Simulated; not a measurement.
According to HSE06 (plane waves, PAW), MgSe in the rock salt structure (Fm-3m) relaxes to a = 5.466 Å. Mg has 6 nearest neighbours from 2.73 Å (octahedral); Se has 6 nearest neighbours from 2.73 Å (octahedral).

The Kohn–Sham gap is 2.66 eV (indirect). The valence maximum lies at Γ and the conduction minimum at X (3 equivalent valleys).

An equation-of-state fit gives a bulk modulus of 66.2 GPa. Bader charges are Mg +1.68, Se -1.68 e.

Measured, for comparison: a (Å) 5.460 [room temperature; as given in M J Lucero, T M Henderson, G E Scuseria, Journal of Physics Condensed Matter (2012), arXiv:1111.4515] against 5.466. The calculation is for a static lattice.

Symmetry was held in the HSE06 relaxation. The hybrid was solved on a coarse mesh, the path and, where they were found, the r²SCAN edge points; its band edges are the extreme levels among these. Scalar-relativistic: spin–orbit coupling is off unless named, which matters more the heavier the elements.

Potentials: the later of the program's two PAW sets.
